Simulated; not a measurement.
# NO (quartet): correlated methods under varied settings at distance N1–O2 = 1.541 Å

Aim: run NO (quartet) at one geometry under a spread of methods and options, and see what each costs and gives.

Method: the settings change from run to run; program: unnamed code, Gaussian basis.

17 further runs of the same task are left out: 12 that didn't finish, 5 set aside as unsound or not needed.

## 1. The system

The geometry derives from a PBE0/def2-TZVP stationary point (not a proven minimum). One bond is set to the value named and the two fragments are kept rigid.

2 atoms, charge 0, spin multiplicity 4.

Atoms are counted from 1 here; the program's logs count them from 0.

Bond lengths: N1–O2 1.541 Å.

## 2. MRCISD+Q(9,6)/STO-3G

in.yaml

```yaml
crystal:
  periodic: [false, false, false]
  atoms:
    - {symbol: N, position_ang: [0.000000, 0.000000, 0.000000]}
    - {symbol: O, position_ang: [0.000000, 0.000000, 1.541000]}
basis:
  gaussian: {orbitals: STO-3G}
magnetization: {spin_polarized: false, initial_magnetization: 3}
correlation: {method: fic_mrcisd_q, electrons: all, active_space: {window: {electrons: 9, orbitals: 6}}}
```

Run with:

```bash
$ dft run in.yaml --threads 1 --pin off --events-out ev --progress --plain --max-ram 2393MiB
```

What it wrote, cut to the lines that bear on the results:

```text
Functional definition: HF
  name "HF"
  cite "Fock, Z. Phys. 61, 126 (1930) doi:10.1007/BF01340294"
  parent pbe
[...]
135 factors; integrals over basis functions are off by at most 5.0e-6 eV
[...]
mean field -3469.20814137 eV, -127.4910476816 hartree, gradient 2.5e-6 eV, S^2 3.750000; 8 other end points of the search recorded, 0 dependent functions left out
reference -3469.20814137 eV, -127.4910476816 hartree; 9, 6 occupied and 1, 4 virtual orbitals, 135 factors
state -3469.21472898 eV, -127.4912897719 hartree
contracted CI cycle   1: correlation 0.00000000 eV, 0.0000000000 hartree, residual 7.63e0 eV
contracted CI cycle   2: correlation -1.45352372 eV, -0.0534160113 hartree, residual 2.90e0 eV
contracted CI cycle   3: correlation -1.66967806 eV, -0.0613595371 hartree, residual 1.08e0 eV
contracted CI cycle   4: correlation -1.70556417 eV, -0.0626783270 hartree, residual 4.88e-1 eV
contracted CI cycle   5: correlation -1.71586941 eV, -0.0630570379 hartree, residual 2.52e-1 eV
contracted CI cycle   6: correlation -1.71752188 eV, -0.0631177650 hartree, residual 1.12e-1 eV
contracted CI cycle   7: correlation -1.71776021 eV, -0.0631265235 hartree, residual 2.29e-2 eV
contracted CI cycle   8: correlation -1.71777342 eV, -0.0631270089 hartree, residual 1.04e-2 eV
contracted CI cycle   9: correlation -1.71777599 eV, -0.0631271034 hartree, residual 3.59e-3 eV
contracted CI cycle  10: correlation -1.71777628 eV, -0.0631271139 hartree, residual 1.41e-3 eV
[...]
contracted CI cycle   6: correlation -1.71752188 eV, -0.0631177650 hartree, residual 1.12e-1 eV
contracted CI cycle   7: correlation -1.71776021 eV, -0.0631265235 hartree, residual 2.29e-2 eV
contracted CI cycle   8: correlation -1.71777342 eV, -0.0631270089 hartree, residual 1.04e-2 eV
contracted CI cycle   9: correlation -1.71777599 eV, -0.0631271034 hartree, residual 3.59e-3 eV
contracted CI cycle  10: correlation -1.71777628 eV, -0.0631271139 hartree, residual 1.41e-3 eV
contracted CI cycle   1: correlation 0.00000000 eV, 0.0000000000 hartree, residual 7.63e0 eV
contracted CI cycle   2: correlation -1.45352372 eV, -0.0534160113 hartree, residual 2.90e0 eV
contracted CI cycle   3: correlation -1.66967806 eV, -0.0613595371 hartree, residual 1.08e0 eV
contracted CI cycle   4: correlation -1.70556417 eV, -0.0626783270 hartree, residual 4.88e-1 eV
contracted CI cycle   5: correlation -1.71586941 eV, -0.0630570379 hartree, residual 2.52e-1 eV
contracted CI cycle   6: correlation -1.71752188 eV, -0.0631177650 hartree, residual 1.12e-1 eV
contracted CI cycle   7: correlation -1.71776021 eV, -0.0631265235 hartree, residual 2.29e-2 eV
contracted CI cycle   8: correlation -1.71777342 eV, -0.0631270089 hartree, residual 1.04e-2 eV
contracted CI cycle   9: correlation -1.71777599 eV, -0.0631271034 hartree, residual 3.59e-3 eV
contracted CI cycle  10: correlation -1.71777628 eV, -0.0631271139 hartree, residual 1.41e-3 eV
state -3469.21472898 eV, -127.4912897719 hartree; corrected -3471.05407330 eV, -127.5588844288 hartree
WARN: 1 active orbitals are nearly empty or full. The corrections depend on them more than the energy does, and are more stable in an active space without them
Total energy: -3471.05407330 eV, -127.5588844288 hartree
```

It took 0.78 s on 1 thread of Arm Neoverse V2, shared host.

From the report: 8 determinants; active occupations 2.00, 2.00, 2.00, 1.00, 1.00, 1.00. 

## 3. CISD/6-31G

in.yaml

```yaml
crystal:
  periodic: [false, false, false]
  atoms:
    - {symbol: N, position_ang: [0.000000, 0.000000, 0.000000]}
    - {symbol: O, position_ang: [0.000000, 0.000000, 1.541000]}
basis:
  gaussian: {orbitals: 6-31G}
magnetization: {spin_polarized: false, initial_magnetization: 3}
correlation: {active_space: {ras: {orbitals: [4, 3, 9], electrons: 11, max_holes: 2, max_particles: 2}, fixed_orbitals: true}}
accuracy: high
output: {forces: true}
```

Same command.

What it wrote, cut to the lines that bear on the results:

```text
Functional definition: HF
  name "HF"
  cite "Fock, Z. Phys. 61, 126 (1930) doi:10.1007/BF01340294"
  parent pbe
[...]
358 factors; integrals over basis functions are off by at most 2.9e-9 eV
[...]
mean field -3512.86250124 eV, -129.0953158167 hartree, gradient 2.2e-8 eV, S^2 3.750000; 7 other end points of the search recorded, 0 dependent functions left out
reference -3512.86250124 eV, -129.0953158167 hartree; 9, 6 occupied and 9, 12 virtual orbitals, 358 factors
state -3517.43446548 eV, -129.2633324036 hartree
[...]
Total energy: -3517.43446548 eV, -129.2633324036 hartree
Atom 0 at     0.000000     0.000000     0.000000 Å, force    -0.000000    -0.000000     0.152069 eV/Å
Atom 1 at     0.000000     0.000000     1.541000 Å, force     0.000000     0.000000    -0.152069 eV/Å
Dipole moment:    -0.000000    -0.000000    -0.061258 e Å
```

Wall time 1.1 s (1 thread of Arm Neoverse V2, shared host).

From the report: 4,606 determinants.

## 4. CASCI(5,6)/def2-SVP

in.yaml

```yaml
crystal:
  periodic: [false, false, false]
  atoms:
    - {symbol: N, position_ang: [0.000000, 0.000000, 0.000000]}
    - {symbol: O, position_ang: [0.000000, 0.000000, 1.541000]}
basis:
  gaussian: {orbitals: def2-SVP}
magnetization: {spin_polarized: false, initial_magnetization: 3}
correlation: {active_space: {window: {electrons: 5, orbitals: 6}, fixed_orbitals: true}}
output: {forces: true}
```

Launched as before.

What it wrote, cut to the lines that bear on the results:

```text
Functional definition: HF
  name "HF"
  cite "Fock, Z. Phys. 61, 126 (1930) doi:10.1007/BF01340294"
  parent pbe
[...]
273 factors; integrals over basis functions are off by at most 3.1e-4 eV
[...]
mean field -3510.52195157 eV, -129.0093022031 hartree, gradient 2.8e-6 eV, S^2 3.750000; 7 other end points of the search recorded, 0 dependent functions left out
reference -3510.52195157 eV, -129.0093022031 hartree; 9, 6 occupied and 19, 22 virtual orbitals, 273 factors
state -3511.22212690 eV, -129.0350331717 hartree
[...]
Total energy: -3511.22212690 eV, -129.0350331717 hartree
Atom 0 at     0.000000     0.000000     0.000000 Å, force    -0.000000    -0.000000     0.976362 eV/Å
Atom 1 at     0.000000     0.000000     1.541000 Å, force     0.000000     0.000000    -0.976362 eV/Å
Dipole moment:    -0.000000     0.000000    -0.093837 e Å
```

Run time: 0.3 s. Hardware: 1 thread of Arm Neoverse V2, shared host.

From the report: 27 determinants; active occupations 1.94, 1.00, 1.00, 1.00, 0.06, 0.00.

## 5. CCSD on UHF/def2-mTZVP

in.yaml

```yaml
crystal:
  periodic: [false, false, false]
  atoms:
    - {symbol: N, position_ang: [0.000000, 0.000000, 0.000000]}
    - {symbol: O, position_ang: [0.000000, 0.000000, 1.541000]}
basis:
  gaussian: {orbitals: def2-mTZVP}
magnetization: {spin_polarized: true, initial_magnetization: 3}
correlation: {method: ccsd, electrons: all}
accuracy: high
```

Launched as before.

What it wrote, cut to the lines that bear on the results:

```text
Functional definition: HF
  name "HF"
  cite "Fock, Z. Phys. 61, 126 (1930) doi:10.1007/BF01340294"
  parent pbe
[...]
702 factors; integrals over basis functions are off by at most 3.8e-9 eV
[...]
mean field -3515.27823836 eV, -129.1840925187 hartree, gradient 1.9e-8 eV, S^2 3.778207; 5 other end points of the search recorded, 0 dependent functions left out
determinant -3515.27823836 eV, -129.1840925187 hartree, with singles and doubles -3524.17535515 eV, -129.5110555300 hartree
determinant -3513.16618626 eV, -129.1064760354 hartree, with singles and doubles -3522.47197047 eV, -129.4484572975 hartree
reference -3515.27823836 eV, -129.1840925187 hartree; 9, 6 occupied and 34, 37 virtual orbitals, 702 factors
second order -8.04110511 eV of doubles, -0.00000000 eV of singles
cycle   1  -8.89722507 eV  change   -1.1e-4 eV  update   2.1e-3
[...]
cycle  22  -8.89967554 eV  change   3.7e-10 eV  update  4.0e-10
Total energy: -3524.17791390 eV, -129.5111495623 hartree
```

Run time: 3.7 s. Hardware: 1 thread of Arm Neoverse V2, shared host.

From the report: ⟨S²⟩ of the determinant 3.778 (pure quartet: 3.75); correlation -8.8997 eV; T1 0.026; largest double amplitude 0.09.

## 6. CCSDT(Q)/B/def2-SVP

in.yaml

```yaml
crystal:
  periodic: [false, false, false]
  atoms:
    - {symbol: N, position_ang: [0.000000, 0.000000, 0.000000]}
    - {symbol: O, position_ang: [0.000000, 0.000000, 1.541000]}
basis:
  gaussian: {orbitals: def2-SVP}
magnetization: {spin_polarized: false, initial_magnetization: 3}
hamiltonian: {xc: {name: PBE0}}
correlation: {method: ccsdt_q_b, electrons: outside_noble_gas}
accuracy: high
```

The command is unchanged.

What it wrote, cut to the lines that bear on the results:

```text
Functional definition: PBE0
  name "PBE0"
  cite "Adamo & Barone, J. Chem. Phys. 110, 6158 (1999) doi:10.1063/1.478522"
  cite "Perdew, Burke & Ernzerhof, Phys. Rev. Lett. 77, 3865 (1996) doi:10.1103/PhysRevLett.77.3865"
  parent pbe
[...]
521 factors; integrals over basis functions are off by at most 3.3e-9 eV
[...]
mean field -3522.98256445 eV, -129.4672212803 hartree, gradient 9.0e-9 eV, S^2 3.750000; 0 other end points of the search recorded, 0 dependent functions left out
[...]
2 core orbitals not correlated: weight in the atoms' cores, before any rotation towards them, 1.000 or more for the frozen orbitals, at most 0.000 for the correlated occupied ones
reference -3510.16609359 eV, -128.9962246634 hartree; 7, 4 occupied and 19, 22 virtual orbitals, 521 factors
second order -7.26050673 eV of doubles, -0.43494662 eV of singles
cycle   1  -7.62953848 eV  change    6.1e-2 eV  update   1.1e-1
[...]
cycle  33  -8.31055135 eV  change  -9.0e-11 eV  update   1.1e-9
perturbative correction -0.02792775 eV, -0.0010263259 hartree
Total energy: -3518.50457269 eV, -129.3026581184 hartree
```

Wall time 10 s (1 thread of Arm Neoverse V2, shared host).

From the report: correlation -8.3385 eV; T1 0.017; largest double amplitude 0.13. The orbitals are Kohn-Sham ones, so correlation energy and T1 don't compare with those on Hartree-Fock orbitals.

## 7. NEVPT2(3,4)/def2-SVP

in.yaml

```yaml
crystal:
  periodic: [false, false, false]
  atoms:
    - {symbol: N, position_ang: [0.000000, 0.000000, 0.000000]}
    - {symbol: O, position_ang: [0.000000, 0.000000, 1.541000]}
basis:
  gaussian: {orbitals: def2-SVP, point_charges: [{charge: -1.00, position_ang: [2.710, 0.214, 0.242]}]}
magnetization: {spin_polarized: false, initial_magnetization: 3}
correlation: {method: sc_nevpt2, electrons: outside_noble_gas, active_space: {window: {electrons: 3, orbitals: 4}, states: [{multiplicity: 4, weights: [0.5, 0.5]}]}}
```

The command is unchanged.

What it wrote, cut to the lines that bear on the results:

```text
Functional definition: HF
  name "HF"
  cite "Fock, Z. Phys. 61, 126 (1930) doi:10.1007/BF01340294"
  parent pbe
[...]
462 factors; integrals over basis functions are off by at most 1.2e-7 eV
[...]
mean field -3510.87692236 eV, -129.0223471388 hartree, gradient 7.9e-6 eV, S^2 3.750000; 7 other end points of the search recorded, 0 dependent functions left out
reference -3510.87692236 eV, -129.0223471388 hartree; 9, 6 occupied and 19, 22 virtual orbitals, 462 factors
state -3510.59732284 eV, -129.0120720460 hartree
state -3504.96734454 eV, -128.8051741597 hartree
state -3510.59732284 eV, -129.0120720460 hartree; corrected -3517.99333071 eV, -129.2838703222 hartree
state -3504.96734454 eV, -128.8051741597 hartree; corrected -3512.11428822 eV, -129.0678194956 hartree
Total energy: -3515.05380947 eV, -129.1758449089 hartree
```

Run time: 0.54 s. Hardware: 1 thread of Arm Neoverse V2, shared host.

From the report: 4 determinants; active occupations (of the averaged states) 1.00, 1.00, 0.50, 0.50.

## 8. CCSDT(Q)/B/6-31G

in.yaml

```yaml
crystal:
  periodic: [false, false, false]
  atoms:
    - {symbol: N, position_ang: [0.000000, 0.000000, 0.000000]}
    - {symbol: O, position_ang: [0.000000, 0.000000, 1.541000]}
basis:
  gaussian: {orbitals: 6-31G}
magnetization: {spin_polarized: false, initial_magnetization: 3}
hamiltonian: {xc: {name: B3LYP}}
correlation: {method: ccsdt_q_b, electrons: all}
output: {forces: true}
```

The command is unchanged.

What it wrote, cut to the lines that bear on the results:

```text
Functional definition: B3LYP
  name "B3LYP"
  cite "Stephens, Devlin, Chabalowski & Frisch, J. Phys. Chem. 98, 11623 (1994) doi:10.1021/j100096a001"
  cite "Becke, Phys. Rev. A 38, 3098 (1988) doi:10.1103/PhysRevA.38.3098"
  cite "Lee, Yang & Parr, Phys. Rev. B 37, 785 (1988) doi:10.1103/PhysRevB.37.785"
  cite "Vosko, Wilk & Nusair, Can. J. Phys. 58, 1200 (1980) doi:10.1139/p80-159"
[...]
338 factors; integrals over basis functions are off by at most 2.3e-8 eV
[...]
mean field -3529.11166743 eV, -129.6924616604 hartree, gradient 9.4e-7 eV, S^2 3.750000; 2 other end points of the search recorded, 0 dependent functions left out
[...]
reference -3512.40369607 eV, -129.0784550377 hartree; 9, 6 occupied and 9, 12 virtual orbitals, 338 factors
second order -4.80324440 eV of doubles, -0.41970974 eV of singles
cycle   1  -4.86504868 eV  change    3.4e-1 eV  update   1.1e-1
[...]
cycle  21  -5.45867493 eV  change   -1.4e-7 eV  update   4.5e-7
perturbative correction -0.02339056 eV, -0.0008595872 hartree
[...]
Total energy: -3517.88576156 eV, -129.2799172287 hartree
Atom 0 at     0.000000     0.000000     0.000000 Å, force    -0.000000    -0.000000    -0.375564 eV/Å
Atom 1 at     0.000000     0.000000     1.541000 Å, force     0.000000     0.000000     0.375564 eV/Å
Dipole moment:     0.000000     0.000000    -0.032757 e Å
```

Run time: 30 s. Hardware: 1 thread of Arm Neoverse V2, shared host; peak memory 0.53 GiB.

From the report: correlation -5.4821 eV; T1 0.015; largest double amplitude 0.14. The orbitals are Kohn-Sham ones, so correlation energy and T1 don't compare with those on Hartree-Fock orbitals.

## 9. CCSD/6-31G

in.yaml

```yaml
crystal:
  periodic: [false, false, false]
  atoms:
    - {symbol: N, position_ang: [0.000000, 0.000000, 0.000000]}
    - {symbol: O, position_ang: [0.000000, 0.000000, 1.541000]}
basis:
  gaussian: {orbitals: 6-31G}
magnetization: {spin_polarized: true, initial_magnetization: 3}
hamiltonian: {xc: {name: PBE0}}
correlation: {method: ccsd, electrons: outside_noble_gas}
scf: {omitted_lower_state_checks: [cluster_reference]}
```

Launched as before.

What it wrote, cut to the lines that bear on the results:

```text
Functional definition: PBE0
  name "PBE0"
  cite "Adamo & Barone, J. Chem. Phys. 110, 6158 (1999) doi:10.1063/1.478522"
  cite "Perdew, Burke & Ernzerhof, Phys. Rev. Lett. 77, 3865 (1996) doi:10.1103/PhysRevLett.77.3865"
  parent pbe
[...]
210 factors; integrals over basis functions are off by at most 9.5e-5 eV
[...]
mean field -3525.33417773 eV, -129.5536414744 hartree, gradient 1.7e-6 eV, S^2 3.756014; 2 other end points of the search recorded, 0 dependent functions left out
2 core orbitals not correlated: weight in the atoms' cores, before any rotation towards them, 1.000 or more for the frozen orbitals, at most 0.000 for the correlated occupied ones
reference -3512.65842885 eV, -129.0878162947 hartree; 7, 4 occupied and 9, 12 virtual orbitals, 210 factors
second order -4.62392331 eV of doubles, -0.23274865 eV of singles
cycle   1  -4.58999062 eV  change    2.6e-1 eV  update   9.2e-2
[...]
cycle  13  -4.93122770 eV  change    6.7e-6 eV  update   5.2e-6
WARN: the results are in doubt because among natural orbitals full CI differs from the method by -0.108 eV
Total energy: -3517.58965655 eV, -129.2690355703 hartree
In doubt: among natural orbitals full CI differs from the method by -0.108 eV
Checks for a lower state left out: cluster_reference
```

Run time: 0.6 s. Hardware: 1 thread of Arm Neoverse V2, shared host.

From the report: ⟨S²⟩ of the determinant 3.756 (pure quartet: 3.75); correlation -4.9312 eV; T1 0.008; largest double amplitude 0.13. The orbitals are Kohn-Sham ones, so correlation energy and T1 don't compare with those on Hartree-Fock orbitals. The program marks this result as in doubt; its last lines say why.

## 10. CCSD/cc-pVTZ-DK

Changes to in.yaml since step 9:

```diff
@@ -6,3 +6,3 @@
 basis:
-  gaussian: {orbitals: 6-31G}
+  gaussian: {orbitals: cc-pVTZ-DK}
 magnetization: {spin_polarized: true, initial_magnetization: 3}
@@ -10,2 +10,3 @@
 correlation: {method: ccsd, electrons: outside_noble_gas}
+accuracy: high
 scf: {omitted_lower_state_checks: [cluster_reference]}
```

The command is unchanged.

What it wrote, cut to the lines that bear on the results:

```text
Functional definition: PBE0
  name "PBE0"
  cite "Adamo & Barone, J. Chem. Phys. 110, 6158 (1999) doi:10.1063/1.478522"
  cite "Perdew, Burke & Ernzerhof, Phys. Rev. Lett. 77, 3865 (1996) doi:10.1103/PhysRevLett.77.3865"
  parent pbe
[...]
859 factors; integrals over basis functions are off by at most 2.3e-9 eV
[...]
mean field -3529.53582704 eV, -129.7080492383 hartree, gradient 2.9e-8 eV, S^2 3.760416; 0 other end points of the search recorded, 0 dependent functions left out
2 core orbitals not correlated: weight in the atoms' cores, before any rotation towards them, 1.000 or more for the frozen orbitals, at most 0.000 for the correlated occupied ones
reference -3516.96776042 eV, -129.2461813090 hartree; 7, 4 occupied and 51, 54 virtual orbitals, 859 factors
second order -9.31302002 eV of doubles, -0.29040398 eV of singles
cycle   1  -9.34084034 eV  change    2.5e-1 eV  update   9.7e-2
[...]
cycle  26  -9.76463238 eV  change  -8.9e-10 eV  update  6.9e-10
Total energy: -3526.73239280 eV, -129.6050249302 hartree
Relativity: scalar
Checks for a lower state left out: cluster_reference
```

Run time: 4.5 s. Hardware: 1 thread of Arm Neoverse V2, shared host; peak memory 0.26 GiB.

From the report: ⟨S²⟩ of the determinant 3.760 (pure quartet: 3.75); correlation -9.7646 eV; T1 0.006; largest double amplitude 0.10. The orbitals are Kohn-Sham ones, so correlation energy and T1 don't compare with those on Hartree-Fock orbitals.

## 11. All runs side by side

Where basis and cores are those of an earlier FCI/6-31G run (-3517.8375 eV), and the state is the same kind, the miss against it is given. † marks a result that the program doubts.

```tsv
level	correlated	functions	energy (eV)	from FCI (meV)	time
MRCISD+Q(9,6)/STO-3G †	all	10	-3471.0541		0.78 s
CISD/6-31G	outside noble gas	18	-3517.4345	403.0	1.1 s
CASCI(5,6)/def2-SVP		28	-3511.2221		0.3 s
CCSD on UHF/def2-mTZVP	all	43	-3524.1779		3.7 s
CCSDT(Q)/B/def2-SVP (on PBE0 orbitals)	outside noble gas	28	-3518.5046		10 s
NEVPT2(3,4)/def2-SVP (mean of several states, beside a point charge)	outside noble gas	28	-3515.0538		0.54 s
CCSDT(Q)/B/6-31G (on B3LYP orbitals)	all	18	-3517.8858		30 s
CCSD/6-31G (on PBE0 orbitals) †	outside noble gas	18	-3517.5897	247.8	0.6 s
CCSD/cc-pVTZ-DK (on PBE0 orbitals)	outside noble gas	60	-3526.7324		4.5 s
```

## 12. Summary of results

| quantity | value |
| --- | --- |
| runs | 9 |
| quickest | CASCI(5,6)/def2-SVP, 0.3 s |
| slowest | CCSDT(Q)/B/6-31G (on B3LYP orbitals), 30 s |

**Reading.** Total energies in different bases, with other cores or another treatment of relativity can't be set against each other. CCSDT(Q)/B/6-31G (on B3LYP orbitals) took 98 times as long as CASCI(5,6)/def2-SVP; the jobs differ in more than the method. Among the correlated runs with a miss given, it spans +248 to +403 meV. Cores frozen from Kohn-Sham orbitals shift the total energy.
